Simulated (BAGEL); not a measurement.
# C6H6 (benzene): a chain of runs

Aim: a single-point energy (HF/def2-SV(P)), then a single-point energy (NEVPT2(2,2)/def2-SV(P)), then a single-point energy (CASPT2(2,2)/def2-SV(P)) of C6H6 (benzene). 

The calculation is run with BAGEL 1.2.2.

**Experimental background.**

Benzene is a planar hexagonal ring of six equivalent C–H units, held together by $\sigma$ bonds and a delocalised $\pi$ system of six electrons. In laser-induced electron diffraction on the vapour, the fitted C–C length falls from 152 to 143 pm and the C–H length grows from 113 to 126 pm as the momentum of the returning electron is raised from 1.9 to 2.1 a.u. [6]. These depend strongly on the momentum chosen and all exceed the usual 139 and 109 pm, so they are a poor test of a calculated geometry.

Removing the most weakly bound $\pi$ electron takes $9.242 \pm 0.01$ eV by photoionization mass spectrometry, the mean of three determinations [4]. Rydberg series in high-resolution absorption, quoted from earlier work, converge to $9.247 \pm 0.002$ eV [4]. The two agree within their uncertainties. For $\mathrm{C_6D_6}$ the corresponding values are $9.245 \pm 0.01$ and $9.251 \pm 0.002$ eV [4]. The small rise on deuteration in the Rydberg limits suggests that the cation has the lower zero-point energy, which would put the adiabatic energy between static minima slightly above the measured one. A second ionization threshold appears at 11.53 eV in $\mathrm{C_6H_6}$ and 11.59 eV in $\mathrm{C_6D_6}$, with a suggested assignment to an $a_{2u}$ $\pi$ electron [4]; it is now generally ascribed to the $e_{2g}$ $\sigma$ level.

The lowest $\pi\to\pi^*$ singlet, $^1B_{2u}$, is forbidden by symmetry and gains intensity through the ring mode $\nu_6$. Its $6_0^1$ band lies at 38636.47 cm$^{-1}$ for single molecules in helium nanodroplets at 0.38 K, read from the zero-phonon line [1]. In multiphoton ionization of trace vapour under ambient conditions the same band peaks at 259.00 nm, and the hot band $6_1^0$ at 266.80 nm [2]. None of these is the electronic origin or a vertical energy. One quantum of $\nu_1$ added to the $\nu_6$ level of this excited state measures 924.26 cm$^{-1}$ in the droplets, against a quoted gas-phase value of 923.538 cm$^{-1}$ [1].

The higher singlets were measured by vacuum-ultraviolet absorption in $\mathrm{CO_2}$ ice (1:100) deposited at 20 K. The $6_0^1$ band of $^1B_{1u}$ is at 5.99 eV, compared with 6.07 eV quoted for the gas, and its combination with $\nu_1$ is at 6.10 eV in the ice [3]. The intense $^1E_{1u}$ band peaks at 6.77 eV in the ice and at a quoted 6.97 eV in the gas [3]. For the free molecule the gas values are the ones to compare.

Infrared bands of benzene in porous amorphous water ice (1:70), deposited at 20 K, lie at 692 (broad), 1038 and 1479 cm$^{-1}$ [5]. The first, the out-of-plane C–H bend, is above its gas-phase position of roughly 670 cm$^{-1}$. Bands at 3016 and 3039 cm$^{-1}$ weaken as hydrogen atoms consume the benzene [5]; they fall in the C–H stretching region, where the ice itself absorbs strongly, and the lower one is unusually low for benzene.

Sources

[1] "UV spectra of benzene isotopomers and dimers in helium nanodroplets" (2004, arXiv:physics/0407122)
[2] "Sub-PPB Detection with Gas-Phase Multiphoton Electron Extraction Spectroscopy under Ambient Conditions" (2024, doi:10.3390/s24072040)
[3] "VUV spectroscopy of an electron irradiated benzene : carbon dioxide interstellar ice analogue" (2019, doi:10.1039/c9ra00462a)
[4] "Mass Spectrometric Study of Photoionization. I. Apparatus and Initial Observations on Acetylene, Acetylene-d2, Benzene, and Benzene-d6" (1964, doi:10.6028/jres.068A.040)
[5] "Penetration of Non-energetic Hydrogen Atoms into Amorphous Solid Water and their Reaction with Embedded Benzene and Naphthalene" (2022, arXiv:2205.15472)
[6] "Extracting conformational structure information of benzene molecules via laser-induced electron diffraction" (2016, doi:10.1063/1.4952602)

This is context; the session makes no direct comparison.

## (1) The molecule

C6H6 has 12 atoms, charge 0, and is taken as a singlet. As SMILES, `c1ccccc1`. The C6–H12 distance was set to 2.060 Å, away from the relaxed value. At this shape a bond of the SMILES string is far longer than usual.

Bond lengths: C1–C2 1.387 Å, C2–C3 1.387 Å, C3–C4 1.387 Å, C4–C5 1.387 Å, C1–C6 1.387 Å, C5–C6 1.387 Å, C1–H7 1.084 Å, C2–H8 1.084 Å, C3–H9 1.084 Å, C4–H10 1.084 Å, C5–H11 1.084 Å. Some angles: C1–C2–C3 120.0°, C2–C1–C6 120.0°, C2–C3–C4 120.0°, C3–C4–C5 120.0°, C4–C5–C6 120.0°, C1–C6–C5 120.0°, C1–C2–H8 120.0°, C3–C2–H8 120.0°, C2–C1–H7 120.0°, C6–C1–H7 120.0°.

## (2) A single-point energy at HF/def2-SV(P) (density fitting with svp-jkfit) (run 1)

File input.json:

```json
{ "bagel" : [

{
  "title" : "molecule",
  "basis" : "def2-sv_p_.json",
  "df_basis" : "svp-jkfit",
  "angstrom" : false,
  "geometry" : [
    { "atom" : "C", "xyz" : [     0.00937493,    -1.67737193,     1.62032299 ] },
    { "atom" : "C", "xyz" : [     2.36062887,    -1.40729227,     2.74867846 ] },
    { "atom" : "C", "xyz" : [     4.00484177,     0.46013508,     1.92173431 ] },
    { "atom" : "C", "xyz" : [     3.29776295,     2.05744499,    -0.03356532 ] },
    { "atom" : "C", "xyz" : [     0.94650901,     1.78734643,    -1.16193968 ] },
    { "atom" : "C", "xyz" : [    -0.69770389,    -0.08006203,    -0.33497663 ] },
    { "atom" : "H", "xyz" : [    -1.27539317,    -3.13654286,     2.26659043 ] },
    { "atom" : "H", "xyz" : [     2.91301471,    -2.65547528,     4.27655982 ] },
    { "atom" : "H", "xyz" : [     5.84209020,     0.67127418,     2.80346162 ] },
    { "atom" : "H", "xyz" : [     4.58249326,     3.51665371,    -0.67979496 ] },
    { "atom" : "H", "xyz" : [     0.39406648,     3.03556723,    -2.68974546 ] },
    { "atom" : "H", "xyz" : [    -4.18857796,    -0.48125655,    -2.00995050 ] }
  ]
},

{ "title" : "hf" },

{ "title" : "print", "file" : "orbitals.molden", "orbitals" : true }

]}
```

The basis set def2-SV(P) is read from a file made from the Basis Set Exchange's data (not shown).

Run with:

```
$ BAGEL_NUM_THREADS=1 BAGEL input.json > input.out
```

The log of the run:

```text
* using 1 threads per process

  ===============================================================
  ===============================================================

  *** Geometry ***

  { "atom" : "C", "xyz" : [      0.009375,     -1.677372,      1.620323 ] },
  { "atom" : "C", "xyz" : [      2.360629,     -1.407292,      2.748678 ] },
  { "atom" : "C", "xyz" : [      4.004842,      0.460135,      1.921734 ] },
  { "atom" : "C", "xyz" : [      3.297763,      2.057445,     -0.033565 ] },
  { "atom" : "C", "xyz" : [      0.946509,      1.787346,     -1.161940 ] },
  { "atom" : "C", "xyz" : [     -0.697704,     -0.080062,     -0.334977 ] },
  { "atom" : "H", "xyz" : [     -1.275393,     -3.136543,      2.266590 ] },
  { "atom" : "H", "xyz" : [      2.913015,     -2.655475,      4.276560 ] },
  { "atom" : "H", "xyz" : [      5.842090,      0.671274,      2.803462 ] },
  { "atom" : "H", "xyz" : [      4.582493,      3.516654,     -0.679795 ] },
  { "atom" : "H", "xyz" : [      0.394066,      3.035567,     -2.689745 ] },
  { "atom" : "H", "xyz" : [     -4.188578,     -0.481257,     -2.009950 ] },

  Number of auxiliary basis functions:      558

  Since a DF basis is specified, we compute 2- and 3-index integrals:
    o Being stored without compression. Storage requirement is 0.041 GB

  Number of basis functions:       96
  Number of electrons      :       42

    * METHOD: MOLECULE                             0.34

  *** RHF ***

  === Nuclear Repulsion ===
   201.4592507812

      * DIIS with orbital gradients will be used.

  === RHF iteration (def2-sv_p_.json) ===
      0       -230.14781309          0.01451458           0.09
      1       -230.30878018          0.00772137           0.09
      2       -230.34543092          0.00192816           0.09
      3       -230.34857041          0.00074820           0.09
      4       -230.34899422          0.00021113           0.09
      5       -230.34906389          0.00007020           0.09
      6       -230.34907798          0.00003141           0.09
      7       -230.34908108          0.00001656           0.09
      8       -230.34908181          0.00000709           0.09
      9       -230.34908194          0.00000236           0.09
     10       -230.34908195          0.00000129           0.09
     11       -230.34908195          0.00000058           0.09
     12       -230.34908195          0.00000015           0.09
     13       -230.34908195          0.00000007           0.09
     14       -230.34908195          0.00000003           0.09
     15       -230.34908195          0.00000001           0.09
     16       -230.34908195          0.00000001           0.09
    * SCF iteration converged.

    * Permanent dipole moment:
           (   -0.551808,    -0.063418,    -0.264827) a.u.

    * METHOD: HF                                   1.71

    * METHOD: PRINT                                0.02

  ===============================================================
```

It took 2.2 s on 1 thread of Arm Neoverse V1, shared host; peak memory 0.16 GiB.

## (3) The energy at NEVPT2(2,2)/def2-SV(P) (density fitting with svp-jkfit) (run 2)

File nevpt2.json:

```json
{ "bagel": [

{
  "title": "molecule",
  "basis": "def2-sv_p_.json",
  "df_basis": "svp-jkfit",
  "geometry": [
    { "atom": "C", "xyz": [     0.00937493,    -1.67737193,     1.62032299 ] },
    { "atom": "C", "xyz": [     2.36062887,    -1.40729227,     2.74867846 ] },
    { "atom": "C", "xyz": [     4.00484177,     0.46013508,     1.92173431 ] },
    { "atom": "C", "xyz": [     3.29776295,     2.05744499,    -0.03356532 ] },
    { "atom": "C", "xyz": [     0.94650901,     1.78734643,    -1.16193968 ] },
    { "atom": "C", "xyz": [    -0.69770389,    -0.08006203,    -0.33497663 ] },
    { "atom": "H", "xyz": [    -1.27539317,    -3.13654286,     2.26659043 ] },
    { "atom": "H", "xyz": [     2.91301471,    -2.65547528,     4.27655982 ] },
    { "atom": "H", "xyz": [     5.84209020,     0.67127418,     2.80346162 ] },
    { "atom": "H", "xyz": [     4.58249326,     3.51665371,    -0.67979496 ] },
    { "atom": "H", "xyz": [     0.39406648,     3.03556723,    -2.68974546 ] },
    { "atom": "H", "xyz": [    -4.18857796,    -0.48125655,    -2.00995050 ] }
  ]
},

{
  "title": "hf"
},

{
  "title": "casscf",
  "nstate": 1,
  "nact": 2,
  "nclosed": 20,
  "active": [19, 22],
  "maxiter": 200,
  "natocc": true
},

{
  "title": "nevpt2",
  "nstate": 1,
  "nact": 2,
  "nclosed": 20,
  "active": [19, 22],
  "maxiter": 200,
  "natocc": true,
  "ncore": 6
},

{
  "title": "print",
  "file": "orbitals.molden",
  "orbitals": true
}

]}
```

The basis set def2-SV(P) is read from a file made from the Basis Set Exchange's data (not shown).

Run with:

```
$ BAGEL_NUM_THREADS=1 BAGEL nevpt2.json > nevpt2.out
```

The log of the run:

```text
* using 1 threads per process

  ===============================================================
  ===============================================================

  *** Geometry ***

  { "atom" : "C", "xyz" : [      0.009375,     -1.677372,      1.620323 ] },
  { "atom" : "C", "xyz" : [      2.360629,     -1.407292,      2.748678 ] },
  { "atom" : "C", "xyz" : [      4.004842,      0.460135,      1.921734 ] },
[... 8 lines of this table left out ...]
  { "atom" : "H", "xyz" : [     -4.188578,     -0.481257,     -2.009950 ] },

  Number of auxiliary basis functions:      558

  Since a DF basis is specified, we compute 2- and 3-index integrals:
    o Being stored without compression. Storage requirement is 0.041 GB

[... 18 lines left out ...]
    * SCF iteration converged.
[... 1 line left out ...]
    * Permanent dipole moment:
[... 27 lines left out ...]
    * Second-order optimization converged. *
[... 1 line left out ...]
     guess   0:   closed 1.                   open ..

  === FCI iteration ===

      0  0      -230.34427696     8.81e-02      0.00
      1  0      -230.40872199     3.61e-03      0.00
      2  0 *    -230.40884092     5.88e-16      0.00

     * ci vector, state   0, <S^2> = 0.0000
       2.     0.9389746379
       .2    -0.3439863795

    * METHOD: CASSCF                               4.66

    * freezing 6 orbitals

  === DF-NEVPT2 calculation ===

    * 3-index integral transformation done
    * assembly done

      NEVPT2 correlation energy:   -0.7207201849      0.33

          (+0)     -0.6670655536
          (+0)'    -0.0125510758
          (+1)     -0.0120146881
          (+1)'    -0.0000000000
          (+2)     -0.0002358396
          (-1)     -0.0273288788
          (-1)'     0.0000000000
          (-2)     -0.0015241490

      NEVPT2 total energy:       -231.1295611014

    * METHOD: NEVPT2                               0.51

    * METHOD: PRINT                                0.02

  ===============================================================
```

Wall time 7.5 s (1 thread of Arm Neoverse V1, shared host); peak memory 0.16 GiB.

## (4) The energy at CASPT2(2,2)/def2-SV(P) (density fitting with svp-jkfit) (run 3)

input.json: that of step 2 with these lines changed.

```diff
@@ -6,3 +6,2 @@
   "df_basis" : "svp-jkfit",
-  "angstrom" : false,
   "geometry" : [
@@ -25,3 +24,7 @@
 
-{ "title" : "print", "file" : "orbitals.molden", "orbitals" : true }
+{ "title" : "casscf", "nstate" : 1, "nact" : 2, "nclosed" : 20, "active" : [19, 22], "maxiter" : 200, "natocc" : true },
+
+{ "title" : "print", "file" : "orbitals.molden", "orbitals" : true },
+
+{ "title" : "smith", "method" : "caspt2", "ms" : true, "xms" : true, "sssr" : true, "shift" : 0.2, "shift_imag" : true, "ncore" : 6 }
```

The basis set def2-SV(P) is read from a file made from the Basis Set Exchange's data (not shown).

Run with:

```
$ BAGEL_NUM_THREADS=1 BAGEL input.json > input.out
```

The log of the run:

```text
* using 1 threads per process

  ===============================================================
  ===============================================================

  *** Geometry ***

  { "atom" : "C", "xyz" : [      0.009375,     -1.677372,      1.620323 ] },
  { "atom" : "C", "xyz" : [      2.360629,     -1.407292,      2.748678 ] },
  { "atom" : "C", "xyz" : [      4.004842,      0.460135,      1.921734 ] },
[... 8 lines of this table left out ...]
  { "atom" : "H", "xyz" : [     -4.188578,     -0.481257,     -2.009950 ] },

  Number of auxiliary basis functions:      558

  Since a DF basis is specified, we compute 2- and 3-index integrals:
    o Being stored without compression. Storage requirement is 0.041 GB

[... 18 lines left out ...]
    * SCF iteration converged.
[... 1 line left out ...]
    * Permanent dipole moment:
[... 27 lines left out ...]
    * Second-order optimization converged. *
[... 9 lines left out ...]
     * ci vector, state   0, <S^2> = 0.0000
[... 16 lines left out ...]
    * Zeroth order energy : state  0       -0.6201241774
[... 4 lines left out ...]
       #      aibj      arbs      arbi      airj      risj      airs      arst      rist         Etot      error   time
[... 2 lines left out ...]
       0  -0.66318  -0.00199  -0.02912  -0.01323  -0.00037  -0.01223  -0.00000  -0.00000   -0.7201016  0.0006487   0.17
       1  -0.66325  -0.00200  -0.02916  -0.01331  -0.00038  -0.01237  -0.00000  -0.00000   -0.7204644  0.0000767   0.14
       2  -0.66325  -0.00200  -0.02916  -0.01331  -0.00038  -0.01237  -0.00000  -0.00000   -0.7204702  0.0000111   0.15
       3  -0.66325  -0.00200  -0.02916  -0.01330  -0.00038  -0.01238  -0.00000  -0.00000   -0.7204703  0.0000017   0.15
       4  -0.66325  -0.00200  -0.02916  -0.01330  -0.00038  -0.01238  -0.00000  -0.00000   -0.7204703  0.0000003   0.16

      ------------------------------------------------------------------------------------------------------------------

    * CASPT2 energy : state  0     -231.1345433315
        w/o shift correction       -231.1293112052
        reference weight              0.7845259569

    * METHOD: SMITH                                1.16

  ===============================================================
```

It took 8.4 s on 1 thread of Arm Neoverse V1, shared host; peak memory 0.31 GiB.

## (5) Results

```
                                   quantity          value
         run 1, HF/def2-SV(P): total energy  -230.34908 Eh
        run 1, HF/def2-SV(P): dipole moment         1.56 D
          run 1, HF/def2-SV(P): HOMO energy       -9.62 eV
          run 1, HF/def2-SV(P): LUMO energy        1.42 eV
        run 1, HF/def2-SV(P): HOMO–LUMO gap       11.05 eV
run 2, NEVPT2(2,2)/def2-SV(P): total energy  -231.12956 Eh
run 3, CASPT2(2,2)/def2-SV(P): total energy  -231.13454 Eh
```
